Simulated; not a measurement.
# AlSiH3 (singlet): correlated methods under varied settings

Aim: run AlSiH3 (singlet) at one geometry under a spread of methods and options, and see what each costs and gives.

Computed with an electronic-structure code, Gaussian basis. Level: the settings change from run to run.

32 further runs of the same task are left out: 6 for a known fault of the program, 11 that didn't finish, 15 set aside as unsound or not needed.

## Step 1: The geometry

The geometry is a PBE0/def2-TZVP stationary point (not a proven minimum) of the parent state, kept for this charge and spin.

5 atoms, charge 0, spin multiplicity 1.

Atoms are counted from 1 here; the program's logs count them from 0.

Bond lengths: Si1–Al2 2.389 Å, Si1–H3 1.498 Å, Al2–H4 1.587 Å, Al2–H5 1.583 Å. Angles: Al2–Si1–H3 124.9°, Si1–Al2–H4 119.4°, Si1–Al2–H5 117.5°, H4–Al2–H5 123.1°.

## Step 2: NEVPT2(4,4)/cc-pVDZ

File in.yaml:

```yaml
crystal:
  periodic: [false, false, false]
  atoms:
    - {symbol: Si, position_ang: [0.000000, -0.088069, 1.200716]}
    - {symbol: Al, position_ang: [0.000000, 0.045214, -1.184371]}
    - {symbol: H, position_ang: [0.000000, 1.090439, 2.125646]}
    - {symbol: H, position_ang: [0.000000, 1.468638, -1.885604]}
    - {symbol: H, position_ang: [0.000000, -1.315430, -1.992670]}
basis:
  gaussian: {orbitals: cc-pVDZ}
correlation: {method: sc_nevpt2, electrons: outside_noble_gas, active_space: {window: {electrons: 4, orbitals: 4}, states: [{multiplicity: 1, weights: [1, 0.5]}]}}
```

Command:

```sh
> dft run in.yaml --threads 1 --pin off --events-out ev --progress --plain --max-ram 2393MiB
```

Standard output:

```text
Functional definition: HF
  name "HF"
  cite "Fock, Z. Phys. 61, 126 (1930) doi:10.1007/BF01340294"
  parent pbe
  exchange = exact_x
  correlation = 0
964 factors; integrals over basis functions are off by at most 1.7e-7 eV
mean field evaluation 1: about -14488.8822 eV, gradient 1.0e1 eV
mean field evaluation 2: about -14488.8833 eV, gradient 1.0e1 eV
mean field evaluation 4: about -14489.5609 eV, gradient 5.5e-1 eV
mean field evaluation 8: about -14489.5637 eV, gradient 3.7e-4 eV
mean field evaluation 16: about -14488.5104 eV, gradient 7.9e-2 eV
mean field evaluation 32: about -14489.5584 eV, gradient 3.6e-1 eV
mean field -14489.56373359 eV, -532.4816458304 hartree, gradient 1.5e-6 eV, S^2 0.000000; 7 other end points of the search recorded, 0 dependent functions left out; unrestricted orbitals would lower it
reference -14489.56373359 eV, -532.4816458304 hartree; 15, 15 occupied and 36, 36 virtual orbitals, 964 factors
state -14490.30714191 eV, -532.5089655822 hartree
state -14489.62429799 eV, -532.4838715309 hartree
state -14490.30714191 eV, -532.5089655822 hartree; corrected -14493.60146023 eV, -532.6300295475 hartree
state -14489.62429799 eV, -532.4838715309 hartree; corrected -14493.34684192 eV, -532.6206724971 hartree
state -14490.16050676 eV, -532.5035768398 hartree
state -14489.84289113 eV, -532.4919046808 hartree
state -14490.16050676 eV, -532.5035768398 hartree; corrected -14493.66680156 eV, -532.6324307970 hartree
state -14489.84289113 eV, -532.4919046808 hartree; corrected -14493.44185524 eV, -532.6241641725 hartree
state -14490.16050676 eV, -532.5035768398 hartree; corrected -14493.66680156 eV, -532.6324307970 hartree
state -14489.84289113 eV, -532.4919046808 hartree; corrected -14493.44185524 eV, -532.6241641725 hartree
WARN: the results are in doubt because another end's mean lies 0.025 eV lower, and its corrected mean 0.075 eV higher
Total energy: -14493.59181945 eV, -532.6296752555 hartree
In doubt: another end's mean lies 0.025 eV lower, and its corrected mean 0.075 eV higher
```

It took 9.5 s on 1 thread of Arm Neoverse N1, shared host.

From the report: 18 determinants; active occupations (of the averaged states) 1.98, 1.49, 0.51, 0.02. Mind the lines of doubt at the end of the log.

## Step 3: MP2 on UHF/cc-pVDZ

in.yaml: that of step 2 with these lines changed.

```diff
@@ -10,2 +10,4 @@
   gaussian: {orbitals: cc-pVDZ}
-correlation: {method: sc_nevpt2, electrons: outside_noble_gas, active_space: {window: {electrons: 4, orbitals: 4}, states: [{multiplicity: 1, weights: [1, 0.5]}]}}
+magnetization: {spin_polarized: true, initial_magnetization: 0}
+correlation: {method: mp2, electrons: valence}
+output: {forces: true}
```

Launched as before.

Standard output:

```text
Functional definition: HF
  name "HF"
  cite "Fock, Z. Phys. 61, 126 (1930) doi:10.1007/BF01340294"
  parent pbe
  exchange = exact_x
  correlation = 0
494 factors; integrals over basis functions are off by at most 1.2e-3 eV
mean field evaluation 1: about -14488.8823 eV, gradient 7.2e0 eV
mean field evaluation 2: about -14488.8833 eV, gradient 7.2e0 eV
mean field evaluation 4: about -14489.5611 eV, gradient 3.9e-1 eV
mean field evaluation 8: about -14489.5637 eV, gradient 3.9e-4 eV
mean field evaluation 16: about -14490.4079 eV, gradient 7.3e-3 eV
mean field evaluation 32: about -14488.4384 eV, gradient 1.4e0 eV
mean field evaluation 64: about -14485.9716 eV, gradient 7.3e0 eV
mean field evaluation 96: about -14489.5644 eV, gradient 1.5e-2 eV
mean field evaluation 128: about -14490.0783 eV, gradient 4.5e0 eV
mean field -14490.40791556 eV, -532.5126689457 hartree, gradient 2.0e-6 eV, S^2 0.992066; 13 other end points of the search recorded, 0 dependent functions left out
10 core orbitals not correlated: weight in the atoms' cores, before any rotation towards them, 1.000 or more for the frozen orbitals, at most 0.000 for the correlated occupied ones
reference -14490.40791556 eV, -532.5126689457 hartree; 5, 5 occupied and 36, 36 virtual orbitals, 494 factors
second order -3.55256595 eV of doubles, -0.00000000 eV of singles
the calculation of the forces begins
Total energy: -14493.96048151 eV, -532.6432233364 hartree
Atom 0 at     0.000000    -0.088069     1.200716 Å, force    -0.000000    -0.488170     0.779544 eV/Å
Atom 1 at     0.000000     0.045214    -1.184371 Å, force     0.000000     0.318434    -0.504661 eV/Å
Atom 2 at     0.000000     1.090439     2.125646 Å, force     0.000000     0.204191    -0.151268 eV/Å
Atom 3 at     0.000000     1.468638    -1.885604 Å, force    -0.000000    -0.041115    -0.133327 eV/Å
Atom 4 at     0.000000    -1.315430    -1.992670 Å, force    -0.000000     0.006660     0.009712 eV/Å
Dipole moment:    -0.000000     0.030150    -0.044668 e Å
```

It took 4.8 s on 1 thread of Arm Neoverse N1, shared host.

From the report: ⟨S²⟩ of the determinant 0.992 (pure singlet: 0.00). The determinant is far from a pure spin state, so its energy mixes those of several spin states (harmless only where they are near-degenerate, as at dissociation).

## Step 4: CCSDT(Q) on UHF/6-31G

in.yaml: that of step 3 with these lines changed.

```diff
@@ -9,5 +9,5 @@
 basis:
-  gaussian: {orbitals: cc-pVDZ}
+  gaussian: {orbitals: 6-31G}
 magnetization: {spin_polarized: true, initial_magnetization: 0}
-correlation: {method: mp2, electrons: valence}
-output: {forces: true}
+correlation: {method: ccsdt_q, electrons: outside_noble_gas}
+scf: {lower_state_search: off}
```

Same command.

Standard output:

```text
Functional definition: HF
  name "HF"
  cite "Fock, Z. Phys. 61, 126 (1930) doi:10.1007/BF01340294"
  parent pbe
  exchange = exact_x
  correlation = 0
these checks for a lower state are left out or cut short: stability, starts, cluster_reference, orbital_swaps, neighbouring_geometries, increment
677 factors; integrals over basis functions are off by at most 1.4e-7 eV
mean field evaluation 1: about -14486.9552 eV, gradient 5.7e0 eV
mean field evaluation 2: about -14486.9571 eV, gradient 5.7e0 eV
mean field evaluation 4: about -14487.4246 eV, gradient 3.0e-1 eV
mean field evaluation 8: about -14487.4269 eV, gradient 3.5e-3 eV
mean field -14487.42692321 eV, -532.4031194973 hartree, gradient 8.9e-6 eV, S^2 0.000000; 0 other end points of the search recorded, 0 dependent functions left out
10 core orbitals not correlated: weight in the atoms' cores, before any rotation towards them, 1.000 or more for the frozen orbitals, at most 0.000 for the correlated occupied ones
reference -14487.42692321 eV, -532.4031194973 hartree; 5, 5 occupied and 17, 17 virtual orbitals, 677 factors
second order -1.96706741 eV of doubles, -0.00000000 eV of singles
cycle   1  -2.47575639 eV  change   -5.1e-1 eV  update   7.3e-2
cycle   2  -2.79452264 eV  change   -3.2e-1 eV  update   3.7e-2
cycle   3  -2.82533963 eV  change   -3.1e-2 eV  update   1.8e-2
cycle   4  -2.83818553 eV  change   -1.3e-2 eV  update   1.5e-2
cycle   5  -2.85069908 eV  change   -1.3e-2 eV  update   1.3e-2
cycle   6  -2.86260248 eV  change   -1.2e-2 eV  update   1.0e-2
cycle   7  -2.88127493 eV  change   -1.9e-2 eV  update   7.5e-3
cycle   8  -2.89032063 eV  change   -9.0e-3 eV  update   4.3e-3
cycle   9  -2.89216117 eV  change   -1.8e-3 eV  update   2.4e-3
cycle  10  -2.89303413 eV  change   -8.7e-4 eV  update   1.3e-3
cycle  11  -2.89388908 eV  change   -8.5e-4 eV  update   7.0e-4
cycle  12  -2.89386140 eV  change    2.8e-5 eV  update   2.8e-4
cycle  13  -2.89394919 eV  change   -8.8e-5 eV  update   1.5e-4
cycle  14  -2.89387433 eV  change    7.5e-5 eV  update   7.6e-5
cycle  15  -2.89382948 eV  change    4.5e-5 eV  update   3.8e-5
cycle  16  -2.89381521 eV  change    1.4e-5 eV  update   1.8e-5
cycle  17  -2.89381826 eV  change   -3.1e-6 eV  update   9.2e-6
cycle  18  -2.89382086 eV  change   -2.6e-6 eV  update   5.0e-6
cycle  19  -2.89382111 eV  change   -2.5e-7 eV  update   2.5e-6
cycle  20  -2.89381918 eV  change    1.9e-6 eV  update   1.5e-6
cycle  21  -2.89381752 eV  change    1.7e-6 eV  update   8.3e-7
cycle  22  -2.89381657 eV  change    9.5e-7 eV  update   5.7e-7
cycle  23  -2.89381623 eV  change    3.4e-7 eV  update   3.2e-7
perturbative correction -0.00733225 eV, -0.0002694551 hartree
Total energy: -14490.32807169 eV, -532.5097347375 hartree
Checks for a lower state left out: stability, starts, cluster_reference, orbital_swaps, neighbouring_geometries, increment
```

Run time: 6 s. Hardware: 1 thread of Arm Neoverse N1, shared host.

From the report: ⟨S²⟩ of the determinant 0.000 (pure singlet: 0.00); correlation -2.9011 eV; T1 0.013; largest double amplitude 0.35.

## Step 5: MRCISD+Q(relaxed)(10,7)/STO-3G

in.yaml: that of step 4 with these lines changed.

```diff
@@ -9,5 +9,3 @@
 basis:
-  gaussian: {orbitals: 6-31G}
-magnetization: {spin_polarized: true, initial_magnetization: 0}
-correlation: {method: ccsdt_q, electrons: outside_noble_gas}
-scf: {lower_state_search: off}
+  gaussian: {orbitals: STO-3G}
+correlation: {method: fic_mrcisd_q_relaxed, electrons: outside_noble_gas, active_space: {window: {electrons: 10, orbitals: 7}}}
```

The command is unchanged.

Standard output:

```text
Functional definition: HF
  name "HF"
  cite "Fock, Z. Phys. 61, 126 (1930) doi:10.1007/BF01340294"
  parent pbe
  exchange = exact_x
  correlation = 0
223 factors; integrals over basis functions are off by at most 4.9e-5 eV
mean field evaluation 1: about -14318.0020 eV, gradient 1.2e1 eV
mean field evaluation 2: about -14318.0070 eV, gradient 1.2e1 eV
mean field evaluation 4: about -14318.9093 eV, gradient 7.7e-1 eV
mean field evaluation 8: about -14318.9142 eV, gradient 1.9e-6 eV
mean field -14318.91421117 eV, -526.2103915518 hartree, gradient 2.3e-6 eV, S^2 0.000000; 0 other end points of the search recorded, 0 dependent functions left out; unrestricted orbitals would lower it
reference -14318.91421117 eV, -526.2103915518 hartree; 15, 15 occupied and 6, 6 virtual orbitals, 223 factors
state -14319.91206791 eV, -526.2470621105 hartree
contracted CI cycle   1: correlation 0.00000000 eV, 0.0000000000 hartree, residual 6.29e0 eV
contracted CI cycle   2: correlation -1.22444428 eV, -0.0449974975 hartree, residual 1.84e0 eV
contracted CI cycle   3: correlation -1.33417950 eV, -0.0490301924 hartree, residual 6.57e-1 eV
contracted CI cycle   4: correlation -1.35358630 eV, -0.0497433790 hartree, residual 4.38e-1 eV
contracted CI cycle   5: correlation -1.36282646 eV, -0.0500829486 hartree, residual 3.30e-1 eV
contracted CI cycle   6: correlation -1.36768761 eV, -0.0502615927 hartree, residual 2.20e-1 eV
contracted CI cycle   7: correlation -1.36965519 eV, -0.0503338997 hartree, residual 1.37e-1 eV
contracted CI cycle   8: correlation -1.37015018 eV, -0.0503520903 hartree, residual 8.42e-2 eV
contracted CI cycle   9: correlation -1.37033073 eV, -0.0503587255 hartree, residual 4.10e-2 eV
contracted CI cycle  10: correlation -1.37038434 eV, -0.0503606957 hartree, residual 2.34e-2 eV
contracted CI cycle  11: correlation -1.37040443 eV, -0.0503614339 hartree, residual 1.36e-2 eV
contracted CI cycle  12: correlation -1.37040998 eV, -0.0503616378 hartree, residual 6.26e-3 eV
contracted CI cycle  13: correlation -1.37041092 eV, -0.0503616722 hartree, residual 2.76e-3 eV
contracted CI cycle  14: correlation -1.37041108 eV, -0.0503616782 hartree, residual 1.16e-3 eV
state -14319.91206791 eV, -526.2470621105 hartree; corrected -14321.37247027 eV, -526.3007309076 hartree
state -14319.90393524 eV, -526.2467632405 hartree
contracted CI cycle   1: correlation 0.00000000 eV, 0.0000000000 hartree, residual 6.31e0 eV
contracted CI cycle   2: correlation -1.22638301 eV, -0.0450687443 hartree, residual 1.90e0 eV
contracted CI cycle   3: correlation -1.34072233 eV, -0.0492706368 hartree, residual 6.89e-1 eV
contracted CI cycle   4: correlation -1.36040594 eV, -0.0499939962 hartree, residual 4.52e-1 eV
contracted CI cycle   5: correlation -1.37061294 eV, -0.0503690965 hartree, residual 3.39e-1 eV
contracted CI cycle   6: correlation -1.37547441 eV, -0.0505477523 hartree, residual 2.31e-1 eV
contracted CI cycle   7: correlation -1.37774700 eV, -0.0506312685 hartree, residual 1.40e-1 eV
contracted CI cycle   8: correlation -1.37843725 eV, -0.0506566345 hartree, residual 7.38e-2 eV
contracted CI cycle   9: correlation -1.37862022 eV, -0.0506633585 hartree, residual 3.60e-2 eV
contracted CI cycle  10: correlation -1.37866647 eV, -0.0506650583 hartree, residual 2.06e-2 eV
contracted CI cycle  11: correlation -1.37868157 eV, -0.0506656132 hartree, residual 1.14e-2 eV
contracted CI cycle  12: correlation -1.37868549 eV, -0.0506657572 hartree, residual 4.98e-3 eV
contracted CI cycle  13: correlation -1.37868614 eV, -0.0506657811 hartree, residual 1.84e-3 eV
contracted CI cycle  14: correlation -1.37868622 eV, -0.0506657842 hartree, residual 6.23e-4 eV
state -14319.90393524 eV, -526.2467632405 hartree; corrected -14321.37345141 eV, -526.3007669637 hartree
state -14319.90393524 eV, -526.2467632405 hartree; corrected -14321.37345141 eV, -526.3007669637 hartree
state -14319.43361376 eV, -526.2294792451 hartree
contracted CI cycle   1: correlation 0.00000000 eV, 0.0000000000 hartree, residual 7.90e0 eV
contracted CI cycle   2: correlation -1.77159107 eV, -0.0651047708 hartree, residual 1.49e0 eV
contracted CI cycle   3: correlation -1.83449276 eV, -0.0674163655 hartree, residual 3.53e-1 eV
contracted CI cycle   4: correlation -1.83819315 eV, -0.0675523523 hartree, residual 1.37e-1 eV
contracted CI cycle   5: correlation -1.83879345 eV, -0.0675744131 hartree, residual 6.65e-2 eV
contracted CI cycle   6: correlation -1.83894509 eV, -0.0675799856 hartree, residual 3.01e-2 eV
contracted CI cycle   7: correlation -1.83897761 eV, -0.0675811808 hartree, residual 1.42e-2 eV
contracted CI cycle   8: correlation -1.83898390 eV, -0.0675814119 hartree, residual 6.71e-3 eV
contracted CI cycle   9: correlation -1.83898564 eV, -0.0675814756 hartree, residual 3.58e-3 eV
contracted CI cycle  10: correlation -1.83898601 eV, -0.0675814895 hartree, residual 1.53e-3 eV
state -14319.43361376 eV, -526.2294792451 hartree; corrected -14321.37969805 eV, -526.3009965236 hartree
state -14319.43361376 eV, -526.2294792451 hartree; corrected -14321.37969805 eV, -526.3009965236 hartree
the orbitals are reached from a further start. From the first start the search ends at -14319.91204085 eV, -526.2470611162 hartree
WARN: the results are in doubt because another end's mean lies 0.478 eV lower, and its corrected mean 0.007 eV higher
Total energy: -14321.37969805 eV, -526.3009965236 hartree
In doubt: another end's mean lies 0.478 eV lower, and its corrected mean 0.007 eV higher
```

It took 3.6 s on 1 thread of Arm Neoverse N1, shared host.

From the report: 221 determinants; active occupations 2.00, 2.00, 2.00, 1.99, 1.90, 0.10, 0.01. The program marks this result as in doubt; its last lines say why.

(Continued in part 2 of 2.)
